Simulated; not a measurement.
# AlH₂− (singlet): inputs that go wrong at angle H2–Al1–H3 = 125.3°

3 inputs are run for AlH₂− (singlet) as typed; the log has to tell whether the result can be used and what must change.

Program: an electronic-structure code, Gaussian basis. Level of theory: the settings change from run to run. These are calculated values, not measurements.

13 further runs of the same task are left out: 7 that didn't finish, 6 set aside as unsound or not needed.

## 1. The geometry

The geometry derives from a PBE0/def2-TZVPD stationary point (not a proven minimum). One angle is set to the value named; bond lengths are kept.

3 atoms, charge -1, spin multiplicity 1.

Atoms are counted from 1 here; the program's logs count them from 0.

Bond lengths: Al1–H2 1.697 Å, Al1–H3 1.697 Å. Angles: H2–Al1–H3 125.3°.

## 2. Attempt 1

Input file in.yaml:

```yaml
crystal:
  periodic: [false, false, false]
  atoms:
    - {symbol: Al, position_ang: [0.000000, -0.054194, 0.000000]}
    - {symbol: H, position_ang: [0.000000, 0.725364, -1.507139]}
    - {symbol: H, position_ang: [0.000000, 0.725365, 1.507138]}
basis:
  gaussian: {orbitals: 6-31G}
total_charge: -1
correlation: {method: fic_mrcisd_q, electrons: outside_noble_gas, active_space: {window: {electrons: 2, orbitals: 2}, states: [{multiplicity: 1, irrep: T2g, weights: [1]}]}}
scf: {lower_state_search: off}
```

The run is started by

```bash
$ dft run in.yaml --threads 1 --pin off --events-out ev --progress --plain --max-ram 2393MiB
```

What it wrote:

```text
Functional definition: HF
  name "HF"
  cite "Fock, Z. Phys. 61, 126 (1930) doi:10.1007/BF01340294"
  parent pbe
  exchange = exact_x
  correlation = 0
these checks for a lower state are left out or cut short: stability, starts, cluster_reference, orbital_swaps, neighbouring_geometries, increment
the irreps are read with x along [1.000, 0.000, 0.000], y along [0.000, -0.000, -1.000] and z along [0.000, 1.000, -0.000] of the geometry given
344 factors; integrals over basis functions are off by at most 8.2e-8 eV
mean field evaluation 1: about -6611.1554 eV, gradient 5.9e0 eV
mean field evaluation 2: about -6611.1558 eV, gradient 5.9e0 eV
mean field evaluation 4: about -6611.4636 eV, gradient 5.0e-1 eV
mean field evaluation 8: about -6611.4680 eV, gradient 1.3e-3 eV
mean field -6611.46803534 eV, -242.9669688849 hartree, gradient 1.4e-6 eV, S^2 0.000000; 0 other end points of the search recorded, 0 dependent functions left out
reference -6611.46803534 eV, -242.9669688849 hartree; 8, 8 occupied and 9, 9 virtual orbitals, 344 factors
Error: the irrep T2g is not accepted for these orbitals, which take A1, B1, B2, A2, or 1 to 4
```

Run time: 0.09 s. Hardware: 1 thread of Arm Neoverse V2, shared host.

What is wrong: The run stopped with an error. The symmetry label isn't in the molecule's group. To mend it, name an irrep that the log lists.

## 3. Attempt 2

Input file in.yaml:

```yaml
crystal:
  periodic: [false, false, false]
  atoms:
    - {symbol: Al, position_ang: [0.000000, -0.054194, 0.000000]}
    - {symbol: H, position_ang: [0.000000, 0.725364, -1.507139]}
    - {symbol: H, position_ang: [0.000000, 0.725365, 1.507138]}
basis:
  gaussian: {orbitals: "6-31G*", point_charges: [{charge: 0.50, position_ang: [3.191, -0.176, 0.409]}]}
total_charge: -1
correlation: {active_space: {window: {electrons: 6, orbitals: 2}}}
```

Same command.

What it wrote:

```text
Functional definition: HF
  name "HF"
  cite "Fock, Z. Phys. 61, 126 (1930) doi:10.1007/BF01340294"
  parent pbe
  exchange = exact_x
  correlation = 0
229 factors; integrals over basis functions are off by at most 6.7e-4 eV
mean field evaluation 1: about -6613.5086 eV, gradient 7.7e0 eV
mean field evaluation 2: about -6613.5099 eV, gradient 7.7e0 eV
mean field evaluation 4: about -6613.9449 eV, gradient 6.0e-1 eV
mean field evaluation 8: about -6613.9535 eV, gradient 6.8e-2 eV
mean field -6613.95383567 eV, -243.0583203620 hartree, gradient 3.5e-6 eV, S^2 0.000000; 0 other end points of the search recorded, 0 dependent functions left out
reference -6613.95383567 eV, -243.0583203620 hartree; 8, 8 occupied and 15, 15 virtual orbitals, 229 factors
Error: 6 electrons in 2 orbitals form no window around the highest filled level of the reference
```

It took 0.09 s on 1 thread of Arm Neoverse V2, shared host.

Diagnosis: The run stopped with an error. The active window can't be built from these electrons and orbitals. Fix: choose counts that fit the spin, the electrons and the basis.

## 4. Attempt 3

Input file in.yaml:

```yaml
crystal:
  periodic: [false, false, false]
  atoms:
    - {symbol: Al, position_ang: [0.000000, -0.054194, 0.000000]}
    - {symbol: H, position_ang: [0.000000, 0.725364, -1.507139]}
    - {symbol: H, position_ang: [0.000000, 0.725365, 1.507138]}
basis:
  gaussian: {orbitals: def2-mTZVP}
total_charge: -1
magnetization: {spin_polarized: false, initial_magnetization: 1}
hamiltonian: {xc: hf}
output: {forces: true, orbitals: {seedname: orbitals}}
```

The command is unchanged.

What it wrote:

```text
Error: a molecule whose nuclei and cores have a total charge of 15 cannot have a net charge of -1 together with 1 unpaired electrons
```

It took 0.03 s on 1 thread of Arm Neoverse V2, shared host.

Diagnosis: The run was refused. The number of unpaired electrons doesn't fit the electron count. To mend it, make charge and initial_magnetization agree.

## 5. How the runs ended

| attempt | level | ended | cause | time |
| --- | --- | --- | --- | --- |
| 1 | MRCISD+Q(2,2)/6-31G | stopped by an error | the symmetry label isn't in the molecule's group | 0.09 s |
| 2 | CASSCF(6,2)/6-31G* | stopped by an error | the active window can't be built from these electrons and orbitals | 0.09 s |
| 3 | HF/def2-mTZVP | refused | the number of unpaired electrons doesn't fit the electron count | 0.03 s |

2 stopped by an error, 1 refused.
